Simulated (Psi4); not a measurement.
# C3H2N2 (malononitrile): TPSS/cc-pVDZ

Aim: the energy change on altering one bond length of C3H2N2 (malononitrile) at TPSS/cc-pVDZ, from 2 runs. 

The calculation is run with Psi4 1.11.

**What was measured.**

NIST CCCBDB quotes, for the gas: dipole moment 3.73 D.

The results are compared with them further down.

**1. The system as given**

The species is C3H2N2 (7 atoms), meant as a singlet with charge 0. As SMILES, `N#CCC#N`. Geometry: relaxed at PBE0-D4/def2-TZVP.

Bond lengths: N1–C2 1.147 Å, C2–C3 1.458 Å, C3–C4 1.458 Å, C4–N5 1.147 Å, C3–H6 1.094 Å, C3–H7 1.094 Å. Angles: N1–C2–C3 178.6°, C2–C3–C4 112.8°, C3–C4–N5 178.6°, C2–C3–H6 109.1°, C2–C3–H7 109.1°, C4–C3–H6 109.1°, C4–C3–H7 109.1°, H6–C3–H7 107.4°.

**2. A single-point energy at TPSS/cc-pVDZ**

Input file c3h2n2.json:

```json
{
 "schema_name": "qcschema_input",
 "schema_version": 1,
 "molecule": {
  "schema_name": "qcschema_molecule",
  "schema_version": 2,
  "symbols": ["N", "C", "C", "C", "N", "H", "H"],
  "geometry": [-1.1067181, -4.19808328, 1.24325082, -0.73916637, -2.08916782, 0.89871595, -0.30725057, 0.60433441, 0.51479919, 1.2247504, 1.13387347, -1.71263989, 2.42699416, 1.60107046, -3.45553429, 0.6313386, 1.38488579, 2.18406987, -2.12996701, 1.56308696, 0.32730056],
  "molecular_charge": 0,
  "molecular_multiplicity": 1,
  "fix_symmetry": "c1"
 },
 "driver": "energy",
 "model": {
  "method": "tpss",
  "basis": "cc-pVDZ"
 },
 "keywords": {
  "puream": true,
  "e_convergence": 1e-09,
  "d_convergence": 1e-08,
  "scf_type": "pk",
  "dft_radial_points": 99,
  "dft_spherical_points": 590,
  "scf_properties": ["DIPOLE", "LOWDIN_CHARGES", "QUADRUPOLE"]
 }
}
```

The run is started by

```
$ psi4 --qcschema c3h2n2.json -n 1 --memory 2200MB
```

stdout:

```text
[...]
  Running in c1 symmetry.
[...]
  Nuclear repulsion =  125.494772572845463
[...]
  Multiplicity = 1
[...]
  Nalpha       = 17
  Nbeta        = 17
[...]
    Number of basis functions: 80
[...]
   @RKS iter   1:  -224.74839890368560   -3.91315e-01   9.26027e-03 ADIIS/DIIS
[...]
   @RKS iter  12:  -225.03164944522430   -9.94760e-13   4.59868e-09 DIIS
[...]
    Orbital Energies [Eh]
    ---------------------
    Doubly Occupied:
       1A    -14.137822     2A    -14.137817     3A    -10.115323
       4A    -10.061945     5A    -10.061928     6A     -0.879669
       7A     -0.866628     8A     -0.783012     9A     -0.551307
      10A     -0.506007    11A     -0.480832    12A     -0.345580
      13A     -0.339644    14A     -0.333033    15A     -0.327255
      16A     -0.319352    17A     -0.313785
[...]
  @RKS Final Energy:  -225.03164944522430
   => Energetics <=
    Nuclear Repulsion Energy =            125.4947725728454628
    One-Electron Energy =                -550.8031303832542562
    Two-Electron Energy =                 231.0671545065515886
    DFT Exchange-Correlation Energy =     -30.7904461413671022
    Empirical Dispersion Energy =           0.0000000000000000
    VV10 Nonlocal Energy =                  0.0000000000000000
    Total Energy =                       -225.0316494452243035
[...]
 Multipole Moments:
 ------------------------------------------------------------------------------------
     Multipole            Electronic (a.u.)      Nuclear  (a.u.)        Total (a.u.)
 ------------------------------------------------------------------------------------
 L = 1.  Multiply by 2.5417464519 to convert [e a0] to [Debye]
 Dipole X            :          0.5277774           -1.0318886           -0.5041112
 Dipole Y            :         -1.0382525            2.0298453            0.9915928
 Dipole Z            :         -0.8845248            1.7292235            0.8446987
 Magnitude           :                                                    1.3967463
 L = 2.  Multiply by 1.3450342976 to convert [e a0^2] to [Debye ang]
 Quadrupole XX       :        -86.7842258           65.3327054          -21.4515203
 Quadrupole XY       :        -81.4555687           78.1841977           -3.2713711
[...]
```

The result, in JSON:

```text
{
 "driver": "energy",
 "model": {
  "method": "tpss",
  "basis": "cc-pVDZ"
 },
 "success": true,
 "return_result": -225.0316494452243,
 "properties": {
  "calcinfo_nbasis": 80,
  "calcinfo_nmo": 80,
  "calcinfo_nalpha": 17,
  "calcinfo_nbeta": 17,
  "calcinfo_natom": 7,
  "nuclear_repulsion_energy": 125.49477257284546,
  "return_energy": -225.0316494452243,
  "scf_one_electron_energy": -550.8031303832543,
  "scf_two_electron_energy": 231.0671545065516,
  "scf_xc_energy": -30.790446141367102,
  "scf_dipole_moment": [-0.5041112309221174, 0.9915927700267413, 0.8446986599397236],
  "scf_total_energy": -225.0316494452243,
  "scf_iterations": 12
 }
}
```

Run time: 53 s. Hardware: 1 thread of AMD EPYC 7R43 (Zen 3), shared host; peak memory 1.3 GiB.

**3. The distorted shape, same level**

Input file c3h2n2.in:

```
memory 2.2 GB

molecule mol {
  0 1
  N     -0.991019    -2.361647     1.247282
  C     -0.796519    -1.245657     1.064962
  C     -0.567959     0.179683     0.861802
  C      0.648110     0.600020    -0.906290
  N      1.284310     0.847250    -1.828590
  H     -0.071279     0.592733     1.745142
  H     -1.532499     0.687033     0.762582
  symmetry c1
}

set globals {
  basis cc-pVDZ
  reference rks
  puream true
  e_convergence 1e-09
  d_convergence 1e-08
  scf_type pk
  dft_radial_points 99
  dft_spherical_points 590
}

e, wfn = energy('tpss', return_wfn=True)
oeprop(wfn, 'MAYER_INDICES', 'QUADRUPOLE', 'DIPOLE', title='TPSS')
```

The run is started by

```
$ psi4 c3h2n2.in c3h2n2.out -n 1
```

c3h2n2.out:

```text
[...]
  Running in c1 symmetry.
[...]
  Nuclear repulsion =  113.799789361846280
[...]
  Multiplicity = 1
[...]
  Nalpha       = 17
  Nbeta        = 17
[...]
    Number of basis functions: 80
[...]
   @RKS iter   1:  -224.63316373389412   -6.84203e-01   9.71941e-03 DIIS/ADIIS
[...]
   @RKS iter  14:  -224.93681402664441   -3.12639e-13   1.57363e-09 DIIS
[...]
    Orbital Energies [Eh]
    ---------------------
    Doubly Occupied:
       1A    -14.155591     2A    -14.130001     3A    -10.151020
       4A    -10.076796     5A    -10.064646     6A     -0.887782
       7A     -0.854896     8A     -0.754941     9A     -0.511972
      10A     -0.468629    11A     -0.436101    12A     -0.359005
      13A     -0.351054    14A     -0.334396    15A     -0.317882
      16A     -0.316917    17A     -0.314568
[...]
  @RKS Final Energy:  -224.93681402664441
   => Energetics <=
    Nuclear Repulsion Energy =            113.7997893618462797
    One-Electron Energy =                -527.4907376574290083
    Two-Electron Energy =                 219.3665693411282973
    DFT Exchange-Correlation Energy =     -30.6124350721899603
    Empirical Dispersion Energy =           0.0000000000000000
    VV10 Nonlocal Energy =                  0.0000000000000000
    Total Energy =                       -224.9368140266444129
[...]
 Multipole Moments:
 ------------------------------------------------------------------------------------
     Multipole            Electronic (a.u.)      Nuclear  (a.u.)        Total (a.u.)
 ------------------------------------------------------------------------------------
 L = 1.  Multiply by 2.5417464519 to convert [e a0] to [Debye]
 Dipole X            :          0.6090749           -1.3314856           -0.7224107
 Dipole Y            :         -1.1848758            1.9262887            0.7414129
 Dipole Z            :         -1.0194753            2.1648194            1.1453441
 Magnitude           :                                                    1.5438210
 L = 2.  Multiply by 1.3450342976 to convert [e a0^2] to [Debye ang]
 Quadrupole XX       :       -124.1061668          102.1892783          -21.9168886
 Quadrupole XY       :       -107.9612026          104.2256595           -3.7355431
[...]
```

It took 54 s on 1 thread of AMD EPYC 7R43 (Zen 3), shared host; peak memory 1.3 GiB.

**4. Results**

At TPSS/cc-pVDZ:

| quantity | value |
| --- | --- |
| first shape: total energy | -225.03165 Eh |
| first shape: dipole moment | 3.55 D |
| first shape: HOMO energy | -8.54 eV |
| first shape: LUMO energy | -1.06 eV |
| first shape: HOMO–LUMO gap | 7.47 eV |
| distorted shape: total energy | -224.93681 Eh |
| distorted shape: dipole moment | 3.92 D |
| distorted shape: HOMO energy | -8.56 eV |
| distorted shape: LUMO energy | -4.68 eV |
| distorted shape: HOMO–LUMO gap | 3.88 eV |
| energy change with the C3–C4 bond stretched from 1.458 to 2.187 Å | 2.581 eV |

What this shows: With the C3–C4 bond stretched from 1.458 to 2.187 Å the energy rises by 2.58 eV (249 kJ/mol). The first shape isn't relaxed at this level, so the change isn't measured from a minimum. A restricted reference can't describe the breaking bond well at this length. The measured dipole moment is 3.73 D (NIST CCCBDB); the computed value is 0.18 D (5 %) too low.
